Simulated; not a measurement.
**Al2 (triplet): one geometry, many settings at distance Al1–Al2 = 2.719 Å**

What do other methods and options give for Al2 (triplet) at this geometry, and how long do they take?

Computed with an electronic-structure code, Gaussian basis. Level: the settings change from run to run.

22 further runs of the same task are left out: 13 that didn't finish, 9 set aside as unsound or not needed.

### 1 What is computed

The geometry derives from a PBE0/def2-TZVP stationary point (not a proven minimum). One bond is set to the value named and the two fragments are kept rigid.

2 atoms, charge 0, spin multiplicity 3.

Atoms are counted from 1 here; the program's logs count them from 0.

Bond lengths: Al1–Al2 2.719 Å.

### 2 BCCD(T) on ROHF/cc-pVDZ

in.yaml

```yaml
crystal:
  periodic: [false, false, false]
  atoms:
    - {symbol: Al, position_ang: [0.000000, 0.000000, 0.000000]}
    - {symbol: Al, position_ang: [0.000000, 0.000000, 2.719000]}
basis:
  gaussian: {orbitals: cc-pVDZ}
magnetization: {spin_polarized: false, initial_magnetization: 2}
correlation: {method: bccd_t, electrons: valence}
```

Run with:

```bash
$ dft run in.yaml --threads 1 --pin off --events-out ev --progress --plain --max-ram 2393MiB
```

The log of the run, shortened:

```text
Functional definition: HF
  name "HF"
  cite "Fock, Z. Phys. 61, 126 (1930) doi:10.1007/BF01340294"
  parent pbe
[...]
364 factors; integrals over basis functions are off by at most 7.6e-4 eV
[...]
mean field -13164.03240638 eV, -483.7692680329 hartree, gradient 5.7e-7 eV, S^2 2.000000; 18 other end points of the search recorded, 0 dependent functions left out
[...]
determinant -13164.03240638 eV, -483.7692680329 hartree, with singles and doubles -13167.10648735 eV, -483.8822384249 hartree
determinant -13163.65647404 eV, -483.7554527742 hartree, with singles and doubles -13166.89103455 eV, -483.8743206806 hartree
determinant -13162.38768640 eV, -483.7088256884 hartree, with singles and doubles -13165.40203482 eV, -483.8196009498 hartree
determinant -13161.73097010 eV, -483.6846918094 hartree, with singles and doubles -13165.07535375 eV, -483.8075956418 hartree
determinant -13161.38990320 eV, -483.6721578321 hartree, with singles and doubles -13164.97804034 eV, -483.8040194397 hartree
determinant -13160.98253242 eV, -483.6571872319 hartree, with singles and doubles -13164.02758152 eV, -483.7690907225 hartree
determinant -13164.03240638 eV, -483.7692680329 hartree, with singles and doubles -13167.10607608 eV, -483.8822233110 hartree
determinant -13163.65647404 eV, -483.7554527742 hartree, with singles and doubles -13166.89073580 eV, -483.8743097016 hartree
[...]
10 core orbitals not correlated: weight in the atoms' cores, before any rotation towards them, 1.000 or more for the frozen orbitals, at most 0.000 for the correlated occupied ones
reference -13164.03240638 eV, -483.7692680329 hartree; 4, 2 occupied and 22, 24 virtual orbitals, 364 factors
second order -2.21001204 eV of doubles, -0.06642240 eV of singles
cycle   1  -3.07638118 eV  change   -2.7e-3 eV  update   4.4e-3
[...]
cycle   8  -3.07331058 eV  change    2.4e-7 eV  update   3.4e-6
perturbative correction -0.12752632 eV, -0.0046865060 hartree
Total energy: -13167.23324329 eV, -483.8868966195 hartree
```

Wall time 2.7 s (1 thread of Arm Neoverse V1, shared host).

From the report: correlation -3.2008 eV; largest double amplitude 0.10.

### 3 CASCI(2,5)/cc-pVDZ

in.yaml

```yaml
crystal:
  periodic: [false, false, false]
  atoms:
    - {symbol: Al, position_ang: [0.000000, 0.000000, 0.000000]}
    - {symbol: Al, position_ang: [0.000000, 0.000000, 2.719000]}
basis:
  gaussian: {orbitals: cc-pVDZ, fitting: {mean_field: def2-universal-jkfit}}
magnetization: {spin_polarized: false, initial_magnetization: 2}
hamiltonian: {pseudopotentials: {relativity: none}}
correlation: {active_space: {window: {electrons: 2, orbitals: 5}, fixed_orbitals: true}}
accuracy: high
```

Same command.

The log of the run:

```text
Functional definition: HF
  name "HF"
  cite "Fock, Z. Phys. 61, 126 (1930) doi:10.1007/BF01340294"
  parent pbe
  exchange = exact_x
  correlation = 0
256 factors; integrals over basis functions are off by at most 5.1e-2 eV
mean field evaluation 1: about -13163.5278 eV, gradient 2.5e0 eV
mean field evaluation 2: about -13163.6415 eV, gradient 9.1e-1 eV
mean field evaluation 4: about -13163.6553 eV, gradient 1.6e-3 eV
mean field evaluation 8: about -13163.8583 eV, gradient 7.2e-1 eV
mean field evaluation 16: about -13163.6552 eV, gradient 8.4e-2 eV
mean field evaluation 32: about -13163.9998 eV, gradient 6.7e-1 eV
mean field -13164.03232347 eV, -483.7692649860 hartree, gradient 2.3e-8 eV, S^2 2.000000; 13 other end points of the search recorded, 0 dependent functions left out
reference -13164.03232347 eV, -483.7692649860 hartree; 14, 12 occupied and 22, 24 virtual orbitals, 256 factors
state -13164.03232347 eV, -483.7692649860 hartree
Total energy: -13164.03232347 eV, -483.7692649860 hartree
```

It took 0.57 s on 1 thread of Arm Neoverse V1, shared host.

From the report: 2 determinants; active occupations 1.00, 1.00, 0.00, 0.00, 0.00. 

### 4 CISD/cc-pVDZ

in.yaml

```yaml
crystal:
  periodic: [false, false, false]
  atoms:
    - {symbol: Al, position_ang: [0.000000, 0.000000, 0.000000]}
    - {symbol: Al, position_ang: [0.000000, 0.000000, 2.719000]}
basis:
  gaussian: {orbitals: cc-pVDZ}
magnetization: {spin_polarized: false, initial_magnetization: 2}
correlation: {active_space: {ras: {orbitals: [2, 2, 22], electrons: 6, max_holes: 2, max_particles: 2}, fixed_orbitals: true}}
accuracy: high
output: {forces: true}
```

Launched as before.

The log of the run, shortened:

```text
Functional definition: HF
  name "HF"
  cite "Fock, Z. Phys. 61, 126 (1930) doi:10.1007/BF01340294"
  parent pbe
[...]
697 factors; integrals over basis functions are off by at most 3.0e-9 eV
[...]
mean field -13164.03241993 eV, -483.7692685309 hartree, gradient 1.1e-8 eV, S^2 2.000000; 13 other end points of the search recorded, 0 dependent functions left out
reference -13164.03241993 eV, -483.7692685309 hartree; 14, 12 occupied and 22, 24 virtual orbitals, 697 factors
state -13166.95951889 eV, -483.8768374333 hartree
[...]
Total energy: -13166.95951889 eV, -483.8768374333 hartree
Atom 0 at     0.000000     0.000000     0.000000 Å, force     0.000000     0.000000    -0.154411 eV/Å
Atom 1 at     0.000000     0.000000     2.719000 Å, force     0.000000    -0.000000     0.154411 eV/Å
Dipole moment:    -0.000000    -0.000000    -0.000000 e Å
```

It took 2.8 s on 1 thread of Arm Neoverse V1, shared host.

From the report: 2,666 determinants.

### 5 BCCD on ROHF/cc-pVDZ

in.yaml

```yaml
crystal:
  periodic: [false, false, false]
  atoms:
    - {symbol: Al, position_ang: [0.000000, 0.000000, 0.000000]}
    - {symbol: Al, position_ang: [0.000000, 0.000000, 2.719000]}
basis:
  gaussian: {orbitals: cc-pVDZ}
magnetization: {spin_polarized: false, initial_magnetization: 2}
correlation: {method: bccd, electrons: valence}
scf: {omitted_lower_state_checks: [cluster_reference]}
```

The command is unchanged.

The log of the run, shortened:

```text
Functional definition: HF
  name "HF"
  cite "Fock, Z. Phys. 61, 126 (1930) doi:10.1007/BF01340294"
  parent pbe
[...]
364 factors; integrals over basis functions are off by at most 7.6e-4 eV
[...]
mean field -13164.03240638 eV, -483.7692680329 hartree, gradient 5.7e-7 eV, S^2 2.000000; 13 other end points of the search recorded, 0 dependent functions left out
10 core orbitals not correlated: weight in the atoms' cores, before any rotation towards them, 1.000 or more for the frozen orbitals, at most 0.000 for the correlated occupied ones
reference -13164.03240638 eV, -483.7692680329 hartree; 4, 2 occupied and 22, 24 virtual orbitals, 364 factors
second order -2.21001204 eV of doubles, -0.06642240 eV of singles
cycle   1  -2.82497916 eV  change   -5.5e-1 eV  update   8.6e-2
[...]
cycle  11  -3.07331143 eV  change   -5.6e-8 eV  update   2.1e-6
Total energy: -13167.10571781 eV, -483.8822101447 hartree
Checks for a lower state left out: cluster_reference
```

It took 0.96 s on 1 thread of Arm Neoverse V1, shared host.

From the report: correlation -3.0733 eV; largest double amplitude 0.10.

### 6 NEVPT4(SD)(2,4)/cc-pVDZ

Changes to in.yaml since step 5:

```diff
@@ -8,3 +8,3 @@
 magnetization: {spin_polarized: false, initial_magnetization: 2}
-correlation: {method: bccd, electrons: valence}
-scf: {omitted_lower_state_checks: [cluster_reference]}
+correlation: {method: fic_nevpt4_sd, electrons: outside_noble_gas, active_space: {window: {electrons: 2, orbitals: 4}}}
+accuracy: high
```

Launched as before.

The log of the run, shortened:

```text
Functional definition: HF
  name "HF"
  cite "Fock, Z. Phys. 61, 126 (1930) doi:10.1007/BF01340294"
  parent pbe
[...]
697 factors; integrals over basis functions are off by at most 3.0e-9 eV
[...]
mean field -13164.03241993 eV, -483.7692685309 hartree, gradient 1.1e-8 eV, S^2 2.000000; 13 other end points of the search recorded, 0 dependent functions left out
reference -13164.03241993 eV, -483.7692685309 hartree; 14, 12 occupied and 22, 24 virtual orbitals, 697 factors
state -13164.18430765 eV, -483.7748503014 hartree
state -13164.18430765 eV, -483.7748503014 hartree; corrected -13167.18434427 eV, -483.8850996137 hartree
Total energy: -13167.18434427 eV, -483.8850996137 hartree
```

It took 3.1 s on 1 thread of Arm Neoverse V1, shared host.

From the report: 4 determinants; active occupations 0.98, 0.98, 0.02, 0.02.

### 7 CCSDT/aug-cc-pVDZ

in.yaml

```yaml
crystal:
  periodic: [false, false, false]
  atoms:
    - {symbol: Al, position_ang: [0.000000, 0.000000, 0.000000]}
    - {symbol: Al, position_ang: [0.000000, 0.000000, 2.719000]}
basis:
  gaussian: {orbitals: aug-cc-pVDZ, fitting: {mean_field: def2-universal-jkfit}}
magnetization: {spin_polarized: false, initial_magnetization: 2}
hamiltonian: {xc: {name: PBE}}
correlation: {method: ccsdt, electrons: outside_noble_gas}
scf: {omitted_lower_state_checks: [cluster_reference]}
output: {forces: true}
```

The command is unchanged.

The log of the run, shortened:

```text
Functional definition: PBE
  name "PBE"
  cite "Perdew, Burke & Ernzerhof, Phys. Rev. Lett. 77, 3865 (1996) doi:10.1103/PhysRevLett.77.3865"
  parent pbe
[...]
256 factors; integrals over basis functions are off by at most 1.4e-1 eV
[...]
mean field -13184.04833156 eV, -484.5048397160 hartree, gradient 1.6e-6 eV, S^2 2.000000; 9 other end points of the search recorded, 0 dependent functions left out
10 core orbitals not correlated: weight in the atoms' cores, before any rotation towards them, 1.000 or more for the frozen orbitals, at most 0.000 for the correlated occupied ones
reference -13163.81855946 eV, -483.7614093033 hartree; 4, 2 occupied and 40, 42 virtual orbitals, 256 factors
second order -2.36268453 eV of doubles, -0.16534495 eV of singles
cycle   1  -3.00893219 eV  change   -4.8e-1 eV  update   9.1e-2
[...]
cycle   2  -3.42473162 eV  change   -2.3e-9 eV  update   1.0e-8
[...]
Total energy: -13167.24329107 eV, -483.8872658689 hartree
Atom 0 at     0.000000     0.000000     0.000000 Å, force     0.000000    -0.000000    -0.209039 eV/Å
Atom 1 at     0.000000     0.000000     2.719000 Å, force     0.000000     0.000000     0.209039 eV/Å
Dipole moment:    -0.000000     0.000000    -0.000000 e Å
Checks for a lower state left out: cluster_reference
```

Run time: 65 s. Hardware: 1 thread of Arm Neoverse V1, shared host; peak memory 0.59 GiB.

From the report: correlation -3.4247 eV; T1 0.026; largest double amplitude 0.08. The orbitals are Kohn-Sham ones, so correlation energy and T1 don't compare with those on Hartree-Fock orbitals.

### 8 All runs side by side

Where basis and cores are those of an earlier FCI/cc-pVDZ run (-13167.2850 eV), and the state is the same kind, the miss against it is given.

| level | correlated | functions | energy (eV) | from FCI (meV) | time |
| --- | --- | --- | --- | --- | --- |
| BCCD(T) on ROHF/cc-pVDZ | valence | 36 | -13167.2332 | 51.8 | 2.7 s |
| CASCI(2,5)/cc-pVDZ |  | 36 | -13164.0323 |  | 0.57 s |
| CISD/cc-pVDZ | outside noble gas | 36 | -13166.9595 | 325.5 | 2.8 s |
| BCCD on ROHF/cc-pVDZ | valence | 36 | -13167.1057 | 179.3 | 0.96 s |
| NEVPT4(SD)(2,4)/cc-pVDZ | outside noble gas | 36 | -13167.1843 | 100.7 | 3.1 s |
| CCSDT/aug-cc-pVDZ (on PBE orbitals) | outside noble gas | 54 | -13167.2433 |  | 65 s |

### 9 Results

| quantity | value |
| --- | --- |
| runs | 6 |
| quickest | CASCI(2,5)/cc-pVDZ, 0.57 s |
| slowest | CCSDT/aug-cc-pVDZ (on PBE orbitals), 65 s |

**Reading.** Total energies in different bases, with other cores or another treatment of relativity can't be set against each other. CCSDT/aug-cc-pVDZ (on PBE orbitals) took 114 times as long as CASCI(2,5)/cc-pVDZ; the jobs differ in more than the method. Among the correlated runs with a miss given, it spans +52 to +325 meV.
